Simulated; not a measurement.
Problem. Mo (bcc (W type), Im-3m) is relaxed with LDA (plane waves, PAW). What lattice parameters of the conventional cell result?

Solution. a = 3.112 Å.

Measured, for comparison: a (Å) 3.141 [static lattice; 0 K; as given in Daniel Mejia-Rodriguez, S. B. Trickey, Physical review. B. (2018), arXiv:1807.09216] against 3.112. The calculation is for a static lattice.

The LDA relaxation kept the symmetry of its start. No spin polarisation was allowed.

Potentials: the earlier of the program's two PAW sets. The files were generated under PBE; for other functionals the program regenerates the frozen cores, and for LDA and PBEsol the local potential too.
